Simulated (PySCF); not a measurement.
# BLYP/def2-TZVPPD run of [HO2]− (hydroperoxide(1-))

Aim: the energy change on altering one bond length of [HO2]− (hydroperoxide(1-)) at BLYP/def2-TZVPPD, from 2 runs. 

Program for the calculation: PySCF 2.14.0.

4 further runs of the same task are left out: 4 set aside as unsound or not needed.

## 1. The molecule

[HO2]−: 3 atoms, total charge -1, spin state singlet. SMILES: `[O-]O`. The coordinates come from a GFN2-xTB relaxation.

Bond lengths: O1–O2 1.458 Å, O2–H3 0.963 Å. Angles: O1–O2–H3 100.3°.

## 2. A single-point energy at BLYP/def2-TZVPPD

The input, job.py:

```python
from pyscf import gto, dft

mol = gto.M(
    atom='''
O     -0.670928     1.914822    -0.152520
O     -0.461944    -0.825092    -0.341870
H      1.132872    -1.089748     0.494390
''',
    charge=-1,
    max_memory=1860,
    verbose=4,
    unit='bohr',
    basis='def2-tzvppd',
)

myscf = dft.RKS(mol, xc='blyp')
myscf.grids.level = 5
myscf.conv_tol = 1e-10
myscf.kernel()
if not myscf.converged:
    myscf = myscf.newton().run(myscf.mo_coeff, myscf.mo_occ)

energy = myscf.e_tot
print('Final energy', energy)
```

Command:

```
$ OMP_NUM_THREADS=1 python job.py
```

What it wrote:

```text
PySCF version 2.14.0

[INPUT] num. atoms = 3
[INPUT] num. electrons = 18
[INPUT] charge = -1
[INPUT] spin (= nelec alpha-beta = 2S) = 0
[INPUT] symmetry False subgroup None
[INPUT] Mole.unit = bohr
[INPUT] Symbol           X                Y                Z      unit          X                Y                Z       unit  Magmom
[INPUT]  1 O     -0.355039807768   1.013280165368  -0.080710108210 AA   -0.670928000000   1.914822000000  -0.152520000000 Bohr   0.0
[INPUT]  2 O     -0.244450237521  -0.436619883312  -0.180909813097 AA   -0.461944000000  -0.825092000000  -0.341870000000 Bohr   0.0
[INPUT]  3 H      0.599490045289  -0.576669807246   0.261619921307 AA    1.132872000000  -1.089748000000   0.494390000000 Bohr   0.0

nuclear repulsion = 29.875865014206
number of shells = 35
number of NR pGTOs = 129
number of NR cGTOs = 97
basis = def2-tzvppd
ecp = {}

******** <class 'pyscf.dft.rks.RKS'> ********
method = RKS
initial guess = minao
damping factor = 0
level_shift factor = 0
DIIS = <class 'pyscf.scf.diis.CDIIS'>
diis_start_cycle = 1
diis_space = 8
diis_damp = 0
SCF conv_tol = 1e-10
SCF conv_tol_grad = None
SCF max_cycles = 50
direct_scf = True
direct_scf_tol = 1e-13
XC library pyscf.dft.libxc version 7.0.0
    S. Lehtola, C. Steigemann, M. J.T. Oliveira, and M. A.L. Marques.,  SoftwareX 7, 1–5 (2018)
XC functionals = blyp
    A. D. Becke.,  Phys. Rev. A 38, 3098 (1988)
    C. Lee, W. Yang, and R. G. Parr.,  Phys. Rev. B 37, 785 (1988)
    B. Miehlich, A. Savin, H. Stoll, and H. Preuss.,  Chem. Phys. Lett. 157, 200 (1989)
radial grids:
    Treutler-Ahlrichs [JCP 102, 346 (1995); DOI:10.1063/1.469408] (M4) radial grids

becke partition: Becke, JCP 88, 2547 (1988); DOI:10.1063/1.454033
pruning grids: <function nwchem_prune>
grids dens level: 5
symmetrized grids: False
atomic radii adjust function: <function treutler_atomic_radii_adjust>
small_rho_cutoff = 0
Set gradient conv threshold to 1e-05
Initial guess from minao.
tot grids = 109496
init E= -150.990169834206
  HOMO = -0.292013174359194  LUMO = -0.100570384665211  gap/eV = 5.20942
cycle= 1 E= -150.803374089426  delta_E= 0.187  |g|= 0.933  |ddm|= 1.25
  HOMO = 0.215465242482504  LUMO = 0.26256783522677  gap/eV = 1.28173
cycle= 2 E= -145.757248103401  delta_E= 5.05  |g|= 3.28  |ddm|=  229
  HOMO = 0.016773713937738  LUMO = 0.146851594056576  gap/eV = 3.53960
cycle= 3 E= -150.900395795435  delta_E= -5.14  |g|= 0.707  |ddm|=  229
  HOMO = 0.0563552808821914  LUMO = 0.150962026129342  gap/eV = 2.57438
cycle= 4 E= -150.967979096482  delta_E= -0.0676  |g|= 0.441  |ddm|= 0.497
  HOMO = 0.110611551729046  LUMO = 0.160780709093658  gap/eV = 1.36517
cycle= 5 E= -151.000463141229  delta_E= -0.0325  |g|= 0.139  |ddm|= 0.446
  HOMO = 0.1139318652835  LUMO = 0.158145338924267  gap/eV = 1.20311
cycle= 6 E= -151.003543078211  delta_E= -0.00308  |g|= 0.0319  |ddm|= 0.0989
  HOMO = 0.108792876414306  LUMO = 0.156971603709529  gap/eV = 1.31101
cycle= 7 E= -151.003797769555  delta_E= -0.000255  |g|= 0.00338  |ddm|= 0.047
  HOMO = 0.108350694486418  LUMO = 0.156776975757248  gap/eV = 1.31775
cycle= 8 E= -151.003800075401  delta_E= -2.31e-06  |g|= 0.000719  |ddm|= 0.00259
  HOMO = 0.108268293500501  LUMO = 0.156730700846822  gap/eV = 1.31873
cycle= 9 E= -151.003800176432  delta_E= -1.01e-07  |g|= 0.000127  |ddm|= 0.000569
  HOMO = 0.108264026673623  LUMO = 0.156733376531706  gap/eV = 1.31892
cycle= 10 E= -151.003800179724  delta_E= -3.29e-09  |g|= 4e-05  |ddm|= 8.7e-05
  HOMO = 0.108257862613637  LUMO = 0.156731621892109  gap/eV = 1.31904
cycle= 11 E= -151.003800180081  delta_E= -3.57e-10  |g|= 4.11e-06  |ddm|= 7.07e-05
  HOMO = 0.108258193791557  LUMO = 0.156731967360091  gap/eV = 1.31904
cycle= 12 E= -151.003800180086  delta_E= -4.41e-12  |g|= 1.45e-06  |ddm|= 4.32e-06
  HOMO = 0.108258783152522  LUMO = 0.156732018581881  gap/eV = 1.31902
Extra cycle  E= -151.00380018008  delta_E= 5.14e-12  |g|= 4.96e-06  |ddm|= 6.5e-06
converged SCF energy = -151.00380018008
Final energy -151.00380018008048
```

Wall time 5.7 s (1 thread of Intel Xeon 6975P-C (Granite Rapids), shared host); peak memory 0.46 GiB.

## 3. The distorted shape, same level

The input, input.py:

```python
from pyscf import gto, dft

molecule = gto.Mole()
molecule.atom = [
    ('O', (-0.388215, 1.448223, -0.050652)),
    ('O', (-0.244450, -0.436620, -0.180910)),
    ('H', (0.599490, -0.576670, 0.261620)),
]
molecule.verbose = 3
molecule.charge = -1
molecule.max_memory = 1860
molecule.basis = 'def2-tzvppd'
molecule.build()

mf = dft.RKS(molecule)
mf.xc = 'blyp'
mf.grids.level = 5
mf.conv_tol = 1e-10
mf.kernel()
if not mf.converged:
    mf = mf.newton().run(mf.mo_coeff, mf.mo_occ)

e_final = mf.e_tot
print('Final energy', e_final)
```

Command:

```
$ OMP_NUM_THREADS=1 python input.py
```

What it wrote:

```text
converged SCF energy = -150.984662644364
Final energy -150.98466264436374
```

It took 6 s on 1 thread of Intel Xeon 6975P-C (Granite Rapids), shared host; peak memory 0.46 GiB.

## 4. Outcome

Level: BLYP/def2-TZVPPD.

```
                                                              quantity          value
                                             first shape: total energy  -151.00380 Eh
                                              first shape: HOMO energy        2.95 eV
                                              first shape: LUMO energy        4.26 eV
    first shape: HOMO–LUMO gap (to an unbound level, set by the basis)        1.32 eV
                                         distorted shape: total energy  -150.98466 Eh
                                          distorted shape: HOMO energy        1.56 eV
                                          distorted shape: LUMO energy        2.53 eV
distorted shape: HOMO–LUMO gap (to an unbound level, set by the basis)        0.97 eV
     energy change with the O1–O2 bond stretched from 1.458 to 1.895 Å       0.521 eV
```

With the O1–O2 bond stretched from 1.458 to 1.895 Å the energy rises by 0.52 eV (12.0 kcal/mol). The first shape isn't relaxed at this level, so the change isn't measured from a minimum. Mulliken charges (first shape) run from -0.87 on O1 to +0.13 on H3; in a basis this large or diffuse they mean little. The HOMO (first shape) lies at positive energy, 2.95 eV, as semi-local functionals often give for anions; only total energies tell whether the electron is bound. Mulliken charges (distorted shape) run from -0.69 on O1 to +0.14 on H3; in a basis this large or diffuse they mean little. The HOMO (distorted shape) lies at positive energy, 1.56 eV, as semi-local functionals often give for anions; only total energies tell whether the electron is bound.
